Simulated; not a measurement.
# CHBSi (triplet): PBE, BLYP, r2SCAN, PBE0, B3LYP, wB97X-V over vertical spin and charge gaps and displaced geometries, cc-pVDZ, part 2 of 3

Gaussian basis; cc-pVDZ, all electrons in the functionals.

## Step 17: r2SCAN, displaced geometry v2

in.yaml reads:

```yaml
crystal:
  periodic: [false, false, false]
  atoms:
    - {symbol: B, position_ang: [0.109713, -0.539545, 1.304154]}
    - {symbol: Si, position_ang: [-0.055161, -0.126513, -0.748606]}
    - {symbol: C, position_ang: [0.021459, 0.733390, 0.746426]}
    - {symbol: H, position_ang: [0.104567, 0.573135, -2.023270]}
basis:
  gaussian: {orbitals: cc-pVDZ}
magnetization: {spin_polarized: true, initial_magnetization: 2}
hamiltonian: {xc: {name: r2SCAN}}
output: {forces: true}
```

Command:

```sh
dft run in.yaml --threads 1 --pin off --events-out ev --progress --plain --max-ram 2393MiB
```

The log of the run:

```text
Functional definition: r2SCAN
  name "r2SCAN"
  cite "Furness, Kaplan, Ning, Perdew & Sun, J. Phys. Chem. Lett. 11, 8208 (2020) doi:10.1021/acs.jpclett.0c02405"
  cite "Furness, Kaplan, Ning, Perdew & Sun, J. Phys. Chem. Lett. 11, 9248 (2020) doi:10.1021/acs.jpclett.0c03077"
  parent r2scan
  parameter k0 = 0.174
  parameter k1 = 0.065
  parameter a1 = 4.9479
  exchange = r2scan_x(k0 = k0, k1 = k1, a1 = a1)
  correlation = r2scan_c
630 factors; their error is unknown
mean field evaluation 1: about -9589.2816 eV, gradient 4.1e1 eV
mean field evaluation 2: about -9529.2346 eV, gradient 8.2e1 eV
mean field evaluation 4: about -9598.1400 eV, gradient 1.1e1 eV
mean field evaluation 8: about -9599.1250 eV, gradient 1.2e-1 eV
mean field evaluation 16: about -9599.1046 eV, gradient 1.1e-3 eV
mean field -9599.10455128 eV, -352.7605857526 hartree, gradient 5.4e-5 eV, S^2 2.021483; 0 other end points of the search recorded, 0 dependent functions left out
the calculation of the forces begins
reference -9599.10456094 eV, -352.7605861077 hartree; 14, 12 occupied and 37, 39 virtual orbitals, 630 factors
Total energy: -9599.10456094 eV, -352.7605861077 hartree
Atom 0 at     0.109713    -0.539545     1.304154 Å, force     0.061497    -1.410407     0.793398 eV/Å
Atom 1 at    -0.055161    -0.126513    -0.748606 Å, force    -0.114860    -1.129903    -0.227217 eV/Å
Atom 2 at     0.021459     0.733390     0.746426 Å, force    -0.014523     1.968666     0.269325 eV/Å
Atom 3 at     0.104567     0.573135    -2.023270 Å, force     0.067886     0.571644    -0.835506 eV/Å
Dipole moment:    -0.003944    -0.142151    -0.311639 e Å
```

Run time: 7 s. Hardware: 1 thread of Arm Neoverse N1, shared host.

From the report: ⟨S²⟩ of the determinant 2.021 (pure triplet: 2.00).

From charge 0, triplet: +0.078 eV.

## Step 18: PBE0, charge 0, triplet

in.yaml reads:

```yaml
crystal:
  periodic: [false, false, false]
  atoms:
    - {symbol: B, position_ang: [0.000000, -0.542119, 1.311636]}
    - {symbol: Si, position_ang: [0.000000, -0.137461, -0.752718]}
    - {symbol: C, position_ang: [0.000000, 0.754866, 0.750494]}
    - {symbol: H, position_ang: [0.000000, 0.649881, -2.037416]}
basis:
  gaussian: {orbitals: cc-pVDZ}
magnetization: {spin_polarized: true, initial_magnetization: 2}
hamiltonian: {xc: {name: PBE0}}
output: {orbitals: {seedname: orbitals}}
```

The command is unchanged.

The log of the run (excerpt; [...] marks lines left out):

```text
Functional definition: PBE0
  name "PBE0"
  cite "Adamo & Barone, J. Chem. Phys. 110, 6158 (1999) doi:10.1063/1.478522"
  cite "Perdew, Burke & Ernzerhof, Phys. Rev. Lett. 77, 3865 (1996) doi:10.1103/PhysRevLett.77.3865"
  parent pbe
[...]
493 factors; integrals over basis functions are off by at most 1.1e-3 eV
[...]
mean field -9595.22152867 eV, -352.6178873039 hartree, gradient 7.6e-5 eV, S^2 2.021677; 0 other end points of the search recorded, 0 dependent functions left out
reference -9595.22155149 eV, -352.6178881424 hartree; 14, 12 occupied and 37, 39 virtual orbitals, 493 factors
Total energy: -9595.22155149 eV, -352.6178881424 hartree
```

Wall time 2.8 s (1 thread of Arm Neoverse N1, shared host).

From the report: ⟨S²⟩ of the determinant 2.022 (pure triplet: 2.00).

## Step 19: PBE0, charge 0, singlet

Edit in.yaml of step 18 so:

```diff
@@ -9,3 +9,3 @@
   gaussian: {orbitals: cc-pVDZ}
-magnetization: {spin_polarized: true, initial_magnetization: 2}
+magnetization: {spin_polarized: true, initial_magnetization: 0}
 hamiltonian: {xc: {name: PBE0}}
```

The command is unchanged.

The log of the run (excerpt; [...] marks lines left out):

```text
Functional definition: PBE0
  name "PBE0"
  cite "Adamo & Barone, J. Chem. Phys. 110, 6158 (1999) doi:10.1063/1.478522"
  cite "Perdew, Burke & Ernzerhof, Phys. Rev. Lett. 77, 3865 (1996) doi:10.1103/PhysRevLett.77.3865"
  parent pbe
[...]
493 factors; integrals over basis functions are off by at most 1.1e-3 eV
[...]
mean field -9595.17383375 eV, -352.6161345478 hartree, gradient 5.3e-5 eV, S^2 0.975856; 6 other end points of the search recorded, 0 dependent functions left out
reference -9595.17385668 eV, -352.6161353906 hartree; 13, 13 occupied and 38, 38 virtual orbitals, 493 factors
Total energy: -9595.17385668 eV, -352.6161353906 hartree
```

Wall time 9.5 s (1 thread of Arm Neoverse N1, shared host).

From the report: ⟨S²⟩ of the determinant 0.976 (pure singlet: 0.00). The determinant is far from a pure spin state, so its energy mixes those of several spin states (harmless only where they are near-degenerate, as at dissociation).

From charge 0, triplet: +0.048 eV.

## Step 20: PBE0, charge 0, quintet

Edit in.yaml of step 19 so:

```diff
@@ -9,4 +9,4 @@
   gaussian: {orbitals: cc-pVDZ}
-magnetization: {spin_polarized: true, initial_magnetization: 0}
+magnetization: {spin_polarized: true, initial_magnetization: 4}
 hamiltonian: {xc: {name: PBE0}}
-output: {orbitals: {seedname: orbitals}}
+output: {forces: true, orbitals: {seedname: orbitals}}
```

The command is unchanged.

The log of the run:

```text
Functional definition: PBE0
  name "PBE0"
  cite "Adamo & Barone, J. Chem. Phys. 110, 6158 (1999) doi:10.1063/1.478522"
  cite "Perdew, Burke & Ernzerhof, Phys. Rev. Lett. 77, 3865 (1996) doi:10.1103/PhysRevLett.77.3865"
  parent pbe
  parameter a = 0.25
  parameter kappa = 0.804
  parameter beta = 0.06672455060314922
  exchange = (1 - a)*pbe_x(kappa = kappa, mu = beta*pi^2/3) + a*exact_x
  correlation = pbe_c(beta = beta)
493 factors; integrals over basis functions are off by at most 1.1e-3 eV
mean field evaluation 1: about -9588.9316 eV, gradient 2.2e1 eV
mean field evaluation 2: about -9582.4571 eV, gradient 3.7e1 eV
mean field evaluation 4: about -9591.7020 eV, gradient 1.6e0 eV
mean field evaluation 8: about -9591.8463 eV, gradient 1.4e-1 eV
mean field evaluation 16: about -9591.8469 eV, gradient 7.2e-4 eV
mean field evaluation 32: about -9591.8469 eV, gradient 2.3e-5 eV
mean field -9591.84689972 eV, -352.4938719774 hartree, gradient 2.3e-5 eV, S^2 6.022273; 2 other end points of the search recorded, 0 dependent functions left out
the calculation of the forces begins
reference -9591.84692439 eV, -352.4938728840 hartree; 15, 11 occupied and 36, 40 virtual orbitals, 493 factors
Total energy: -9591.84692439 eV, -352.4938728840 hartree
Atom 0 at     0.000000    -0.542119     1.311636 Å, force     0.000000    -1.442494     2.486908 eV/Å
Atom 1 at     0.000000    -0.137461    -0.752718 Å, force    -0.000000    -1.544618    -5.763633 eV/Å
Atom 2 at     0.000000     0.754866     0.750494 Å, force     0.000000     3.128674     3.177106 eV/Å
Atom 3 at     0.000000     0.649881    -2.037416 Å, force    -0.000000    -0.141563     0.099618 eV/Å
Dipole moment:    -0.000000    -0.101729     0.170655 e Å
```

Run time: 4 s. Hardware: 1 thread of Arm Neoverse N1, shared host.

From the report: ⟨S²⟩ of the determinant 6.022 (pure quintet: 6.00).

From charge 0, triplet: +3.375 eV.

## Step 21: PBE0, charge 1, doublet

Edit in.yaml of step 20 so:

```diff
@@ -9,3 +9,4 @@
   gaussian: {orbitals: cc-pVDZ}
-magnetization: {spin_polarized: true, initial_magnetization: 4}
+total_charge: 1
+magnetization: {spin_polarized: true, initial_magnetization: 1}
 hamiltonian: {xc: {name: PBE0}}
```

Same command.

The log of the run:

```text
Functional definition: PBE0
  name "PBE0"
  cite "Adamo & Barone, J. Chem. Phys. 110, 6158 (1999) doi:10.1063/1.478522"
  cite "Perdew, Burke & Ernzerhof, Phys. Rev. Lett. 77, 3865 (1996) doi:10.1103/PhysRevLett.77.3865"
  parent pbe
  parameter a = 0.25
  parameter kappa = 0.804
  parameter beta = 0.06672455060314922
  exchange = (1 - a)*pbe_x(kappa = kappa, mu = beta*pi^2/3) + a*exact_x
  correlation = pbe_c(beta = beta)
493 factors; integrals over basis functions are off by at most 1.1e-3 eV
mean field evaluation 1: about -9569.6362 eV, gradient 5.4e1 eV
mean field evaluation 2: about -9508.5933 eV, gradient 8.4e1 eV
mean field evaluation 4: about -9584.6652 eV, gradient 1.4e1 eV
mean field evaluation 8: about -9586.5250 eV, gradient 6.8e-1 eV
mean field evaluation 16: about -9586.5394 eV, gradient 1.4e-2 eV
mean field evaluation 32: about -9586.3289 eV, gradient 1.4e0 eV
mean field -9586.53941520 eV, -352.2988255188 hartree, gradient 4.0e-5 eV, S^2 0.860978; 2 other end points of the search recorded, 0 dependent functions left out
the calculation of the forces begins
reference -9586.53943766 eV, -352.2988263443 hartree; 13, 12 occupied and 38, 39 virtual orbitals, 493 factors
Total energy: -9586.53943766 eV, -352.2988263443 hartree
Atom 0 at     0.000000    -0.542119     1.311636 Å, force    -0.000000    -0.367506    -0.145194 eV/Å
Atom 1 at     0.000000    -0.137461    -0.752718 Å, force    -0.000000     1.993453     0.924058 eV/Å
Atom 2 at     0.000000     0.754866     0.750494 Å, force     0.000000    -0.686915    -0.289530 eV/Å
Atom 3 at     0.000000     0.649881    -2.037416 Å, force     0.000000    -0.939032    -0.489334 eV/Å
Dipole moment:    -0.000000    -0.336156    -0.400698 e Å
```

It took 4.3 s on 1 thread of Arm Neoverse N1, shared host.

From the report: ⟨S²⟩ of the determinant 0.861 (pure doublet: 0.75).

From charge 0, triplet: +8.682 eV.

## Step 22: PBE0, charge 1, quartet

Edit in.yaml of step 21 so:

```diff
@@ -10,4 +10,4 @@
 total_charge: 1
-magnetization: {spin_polarized: true, initial_magnetization: 1}
+magnetization: {spin_polarized: true, initial_magnetization: 3}
 hamiltonian: {xc: {name: PBE0}}
-output: {forces: true, orbitals: {seedname: orbitals}}
+output: {orbitals: {seedname: orbitals}}
```

Same command.

The log of the run (excerpt; [...] marks lines left out):

```text
Functional definition: PBE0
  name "PBE0"
  cite "Adamo & Barone, J. Chem. Phys. 110, 6158 (1999) doi:10.1063/1.478522"
  cite "Perdew, Burke & Ernzerhof, Phys. Rev. Lett. 77, 3865 (1996) doi:10.1103/PhysRevLett.77.3865"
  parent pbe
[...]
493 factors; integrals over basis functions are off by at most 1.1e-3 eV
[...]
mean field -9584.99087736 eV, -352.2419178029 hartree, gradient 1.1e-5 eV, S^2 3.769641; 4 other end points of the search recorded, 0 dependent functions left out
reference -9584.99090078 eV, -352.2419186636 hartree; 14, 11 occupied and 37, 40 virtual orbitals, 493 factors
Total energy: -9584.99090078 eV, -352.2419186636 hartree
```

Wall time 7.5 s (1 thread of Arm Neoverse N1, shared host).

From the report: ⟨S²⟩ of the determinant 3.770 (pure quartet: 3.75).

From charge 0, triplet: +10.231 eV.

## Step 23: PBE0, displaced geometry v1

in.yaml reads:

```yaml
crystal:
  periodic: [false, false, false]
  atoms:
    - {symbol: B, position_ang: [-0.009373, -0.542992, 1.330574]}
    - {symbol: Si, position_ang: [-0.010206, -0.154476, -0.744933]}
    - {symbol: C, position_ang: [0.037758, 0.797161, 0.715666]}
    - {symbol: H, position_ang: [-0.065019, 0.629362, -2.042442]}
basis:
  gaussian: {orbitals: cc-pVDZ}
magnetization: {spin_polarized: true, initial_magnetization: 2}
hamiltonian: {xc: {name: PBE0}}
output: {forces: true, orbitals: {seedname: orbitals}}
```

The command is unchanged.

The log of the run:

```text
Functional definition: PBE0
  name "PBE0"
  cite "Adamo & Barone, J. Chem. Phys. 110, 6158 (1999) doi:10.1063/1.478522"
  cite "Perdew, Burke & Ernzerhof, Phys. Rev. Lett. 77, 3865 (1996) doi:10.1103/PhysRevLett.77.3865"
  parent pbe
  parameter a = 0.25
  parameter kappa = 0.804
  parameter beta = 0.06672455060314922
  exchange = (1 - a)*pbe_x(kappa = kappa, mu = beta*pi^2/3) + a*exact_x
  correlation = pbe_c(beta = beta)
493 factors; integrals over basis functions are off by at most 1.1e-3 eV
mean field evaluation 1: about -9588.2703 eV, gradient 3.4e1 eV
mean field evaluation 2: about -9558.7705 eV, gradient 6.6e1 eV
mean field evaluation 4: about -9594.9342 eV, gradient 4.1e0 eV
mean field evaluation 8: about -9595.1710 eV, gradient 7.3e-1 eV
mean field evaluation 16: about -9595.1781 eV, gradient 1.8e-3 eV
mean field -9595.17807672 eV, -352.6162904743 hartree, gradient 6.9e-5 eV, S^2 2.023383; 0 other end points of the search recorded, 0 dependent functions left out
the calculation of the forces begins
reference -9595.17809961 eV, -352.6162913155 hartree; 14, 12 occupied and 37, 39 virtual orbitals, 493 factors
Total energy: -9595.17809961 eV, -352.6162913155 hartree
Atom 0 at    -0.009373    -0.542992     1.330574 Å, force     0.067320     1.490967    -0.711802 eV/Å
Atom 1 at    -0.010206    -0.154476    -0.744933 Å, force    -0.047986    -0.344409    -0.670456 eV/Å
Atom 2 at     0.037758     0.797161     0.715666 Å, force    -0.032553    -1.078638     1.472944 eV/Å
Atom 3 at    -0.065019     0.629362    -2.042442 Å, force     0.013219    -0.067920    -0.090686 eV/Å
Dipole moment:    -0.011312    -0.167202    -0.286398 e Å
```

It took 3.3 s on 1 thread of Arm Neoverse N1, shared host.

From the report: ⟨S²⟩ of the determinant 2.023 (pure triplet: 2.00).

From charge 0, triplet: +0.043 eV.

## Step 24: PBE0, displaced geometry v2

in.yaml reads:

```yaml
crystal:
  periodic: [false, false, false]
  atoms:
    - {symbol: B, position_ang: [0.109713, -0.539545, 1.304154]}
    - {symbol: Si, position_ang: [-0.055161, -0.126513, -0.748606]}
    - {symbol: C, position_ang: [0.021459, 0.733390, 0.746426]}
    - {symbol: H, position_ang: [0.104567, 0.573135, -2.023270]}
basis:
  gaussian: {orbitals: cc-pVDZ}
magnetization: {spin_polarized: true, initial_magnetization: 2}
hamiltonian: {xc: {name: PBE0}}
output: {forces: true, orbitals: {seedname: orbitals}}
```

The command is unchanged.

The log of the run:

```text
Functional definition: PBE0
  name "PBE0"
  cite "Adamo & Barone, J. Chem. Phys. 110, 6158 (1999) doi:10.1063/1.478522"
  cite "Perdew, Burke & Ernzerhof, Phys. Rev. Lett. 77, 3865 (1996) doi:10.1103/PhysRevLett.77.3865"
  parent pbe
  parameter a = 0.25
  parameter kappa = 0.804
  parameter beta = 0.06672455060314922
  exchange = (1 - a)*pbe_x(kappa = kappa, mu = beta*pi^2/3) + a*exact_x
  correlation = pbe_c(beta = beta)
493 factors; integrals over basis functions are off by at most 1.1e-3 eV
mean field evaluation 1: about -9587.5768 eV, gradient 3.6e1 eV
mean field evaluation 2: about -9556.0523 eV, gradient 6.9e1 eV
mean field evaluation 4: about -9594.8644 eV, gradient 4.6e0 eV
mean field evaluation 8: about -9595.1405 eV, gradient 7.2e-1 eV
mean field evaluation 16: about -9595.1470 eV, gradient 1.7e-3 eV
mean field -9595.14704054 eV, -352.6151499157 hartree, gradient 5.9e-5 eV, S^2 2.020372; 0 other end points of the search recorded, 0 dependent functions left out
the calculation of the forces begins
reference -9595.14706313 eV, -352.6151507458 hartree; 14, 12 occupied and 37, 39 virtual orbitals, 493 factors
Total energy: -9595.14706313 eV, -352.6151507458 hartree
Atom 0 at     0.109713    -0.539545     1.304154 Å, force     0.048104    -1.256572     0.686581 eV/Å
Atom 1 at    -0.055161    -0.126513    -0.748606 Å, force    -0.112212    -1.132766    -0.145709 eV/Å
Atom 2 at     0.021459     0.733390     0.746426 Å, force    -0.005274     1.808889     0.293451 eV/Å
Atom 3 at     0.104567     0.573135    -2.023270 Å, force     0.069382     0.580449    -0.834323 eV/Å
Dipole moment:    -0.004372    -0.135920    -0.316965 e Å
```

Run time: 3.4 s. Hardware: 1 thread of Arm Neoverse N1, shared host.

From the report: ⟨S²⟩ of the determinant 2.020 (pure triplet: 2.00).

From charge 0, triplet: +0.074 eV.

## Step 25: B3LYP, charge 0, triplet

in.yaml reads:

```yaml
crystal:
  periodic: [false, false, false]
  atoms:
    - {symbol: B, position_ang: [0.000000, -0.542119, 1.311636]}
    - {symbol: Si, position_ang: [0.000000, -0.137461, -0.752718]}
    - {symbol: C, position_ang: [0.000000, 0.754866, 0.750494]}
    - {symbol: H, position_ang: [0.000000, 0.649881, -2.037416]}
basis:
  gaussian: {orbitals: cc-pVDZ}
magnetization: {spin_polarized: true, initial_magnetization: 2}
hamiltonian: {xc: {name: B3LYP}}
```

The command is unchanged.

The log of the run (excerpt; [...] marks lines left out):

```text
Functional definition: B3LYP
  name "B3LYP"
  cite "Stephens, Devlin, Chabalowski & Frisch, J. Phys. Chem. 98, 11623 (1994) doi:10.1021/j100096a001"
  cite "Becke, Phys. Rev. A 38, 3098 (1988) doi:10.1103/PhysRevA.38.3098"
  cite "Lee, Yang & Parr, Phys. Rev. B 37, 785 (1988) doi:10.1103/PhysRevB.37.785"
  cite "Vosko, Wilk & Nusair, Can. J. Phys. 58, 1200 (1980) doi:10.1139/p80-159"
[...]
493 factors; integrals over basis functions are off by at most 1.1e-3 eV
[...]
mean field -9601.32795602 eV, -352.8422943701 hartree, gradient 5.6e-5 eV, S^2 2.016390; 0 other end points of the search recorded, 0 dependent functions left out
reference -9601.32816073 eV, -352.8423018928 hartree; 14, 12 occupied and 37, 39 virtual orbitals, 493 factors
Total energy: -9601.32816073 eV, -352.8423018928 hartree
```

Run time: 3 s. Hardware: 1 thread of Arm Neoverse N1, shared host.

From the report: ⟨S²⟩ of the determinant 2.016 (pure triplet: 2.00).

## Step 26: B3LYP, charge 0, singlet

Edit in.yaml of step 25 so:

```diff
@@ -9,3 +9,3 @@
   gaussian: {orbitals: cc-pVDZ}
-magnetization: {spin_polarized: true, initial_magnetization: 2}
+magnetization: {spin_polarized: true, initial_magnetization: 0}
 hamiltonian: {xc: {name: B3LYP}}
```

Same command.

The log of the run (excerpt; [...] marks lines left out):

```text
Functional definition: B3LYP
  name "B3LYP"
  cite "Stephens, Devlin, Chabalowski & Frisch, J. Phys. Chem. 98, 11623 (1994) doi:10.1021/j100096a001"
  cite "Becke, Phys. Rev. A 38, 3098 (1988) doi:10.1103/PhysRevA.38.3098"
  cite "Lee, Yang & Parr, Phys. Rev. B 37, 785 (1988) doi:10.1103/PhysRevB.37.785"
  cite "Vosko, Wilk & Nusair, Can. J. Phys. 58, 1200 (1980) doi:10.1139/p80-159"
[...]
493 factors; integrals over basis functions are off by at most 1.1e-3 eV
[...]
mean field -9601.29339595 eV, -352.8410243108 hartree, gradient 7.3e-5 eV, S^2 0.938833; 6 other end points of the search recorded, 0 dependent functions left out
reference -9601.29360083 eV, -352.8410318401 hartree; 13, 13 occupied and 38, 38 virtual orbitals, 493 factors
Total energy: -9601.29360083 eV, -352.8410318401 hartree
```

Run time: 10 s. Hardware: 1 thread of Arm Neoverse N1, shared host.

From the report: ⟨S²⟩ of the determinant 0.939 (pure singlet: 0.00). The determinant is far from a pure spin state, so its energy mixes those of several spin states (harmless only where they are near-degenerate, as at dissociation).

From charge 0, triplet: +0.035 eV.

## Step 27: B3LYP, charge 0, quintet

Edit in.yaml of step 26 so:

```diff
@@ -9,3 +9,3 @@
   gaussian: {orbitals: cc-pVDZ}
-magnetization: {spin_polarized: true, initial_magnetization: 0}
+magnetization: {spin_polarized: true, initial_magnetization: 4}
 hamiltonian: {xc: {name: B3LYP}}
```

Launched as before.

The log of the run (excerpt; [...] marks lines left out):

```text
Functional definition: B3LYP
  name "B3LYP"
  cite "Stephens, Devlin, Chabalowski & Frisch, J. Phys. Chem. 98, 11623 (1994) doi:10.1021/j100096a001"
  cite "Becke, Phys. Rev. A 38, 3098 (1988) doi:10.1103/PhysRevA.38.3098"
  cite "Lee, Yang & Parr, Phys. Rev. B 37, 785 (1988) doi:10.1103/PhysRevB.37.785"
  cite "Vosko, Wilk & Nusair, Can. J. Phys. 58, 1200 (1980) doi:10.1139/p80-159"
[...]
493 factors; integrals over basis functions are off by at most 1.1e-3 eV
[...]
mean field -9597.79831056 eV, -352.7125822917 hartree, gradient 3.2e-5 eV, S^2 6.017119; 1 other end points of the search recorded, 0 dependent functions left out
reference -9597.79851700 eV, -352.7125898784 hartree; 15, 11 occupied and 36, 40 virtual orbitals, 493 factors
Total energy: -9597.79851700 eV, -352.7125898784 hartree
```

Wall time 3 s (1 thread of Arm Neoverse N1, shared host).

From the report: ⟨S²⟩ of the determinant 6.017 (pure quintet: 6.00).

From charge 0, triplet: +3.530 eV.

## Step 28: B3LYP, charge 1, doublet

Edit in.yaml of step 27 so:

```diff
@@ -9,3 +9,4 @@
   gaussian: {orbitals: cc-pVDZ}
-magnetization: {spin_polarized: true, initial_magnetization: 4}
+total_charge: 1
+magnetization: {spin_polarized: true, initial_magnetization: 1}
 hamiltonian: {xc: {name: B3LYP}}
```

Same command.

The log of the run (excerpt; [...] marks lines left out):

```text
Functional definition: B3LYP
  name "B3LYP"
  cite "Stephens, Devlin, Chabalowski & Frisch, J. Phys. Chem. 98, 11623 (1994) doi:10.1021/j100096a001"
  cite "Becke, Phys. Rev. A 38, 3098 (1988) doi:10.1103/PhysRevA.38.3098"
  cite "Lee, Yang & Parr, Phys. Rev. B 37, 785 (1988) doi:10.1103/PhysRevB.37.785"
  cite "Vosko, Wilk & Nusair, Can. J. Phys. 58, 1200 (1980) doi:10.1139/p80-159"
[...]
493 factors; integrals over basis functions are off by at most 1.1e-3 eV
[...]
mean field -9592.70054176 eV, -352.5252427437 hartree, gradient 3.6e-5 eV, S^2 0.825898; 4 other end points of the search recorded, 0 dependent functions left out
reference -9592.70074101 eV, -352.5252500659 hartree; 13, 12 occupied and 38, 39 virtual orbitals, 493 factors
Total energy: -9592.70074101 eV, -352.5252500659 hartree
```

It took 4 s on 1 thread of Arm Neoverse N1, shared host.

From the report: ⟨S²⟩ of the determinant 0.826 (pure doublet: 0.75).

From charge 0, triplet: +8.627 eV.

## Step 29: B3LYP, charge 1, quartet

Edit in.yaml of step 28 so:

```diff
@@ -10,3 +10,3 @@
 total_charge: 1
-magnetization: {spin_polarized: true, initial_magnetization: 1}
+magnetization: {spin_polarized: true, initial_magnetization: 3}
 hamiltonian: {xc: {name: B3LYP}}
```

Launched as before.

The log of the run (excerpt; [...] marks lines left out):

```text
Functional definition: B3LYP
  name "B3LYP"
  cite "Stephens, Devlin, Chabalowski & Frisch, J. Phys. Chem. 98, 11623 (1994) doi:10.1021/j100096a001"
  cite "Becke, Phys. Rev. A 38, 3098 (1988) doi:10.1103/PhysRevA.38.3098"
  cite "Lee, Yang & Parr, Phys. Rev. B 37, 785 (1988) doi:10.1103/PhysRevB.37.785"
  cite "Vosko, Wilk & Nusair, Can. J. Phys. 58, 1200 (1980) doi:10.1139/p80-159"
[...]
493 factors; integrals over basis functions are off by at most 1.1e-3 eV
[...]
mean field -9591.08854130 eV, -352.4660028195 hartree, gradient 1.5e-5 eV, S^2 3.765416; 4 other end points of the search recorded, 0 dependent functions left out
reference -9591.08874176 eV, -352.4660101862 hartree; 14, 11 occupied and 37, 40 virtual orbitals, 493 factors
Total energy: -9591.08874176 eV, -352.4660101862 hartree
```

It took 7 s on 1 thread of Arm Neoverse N1, shared host.

From the report: ⟨S²⟩ of the determinant 3.765 (pure quartet: 3.75).

From charge 0, triplet: +10.239 eV.

(Part 2 of 3 ends here.)
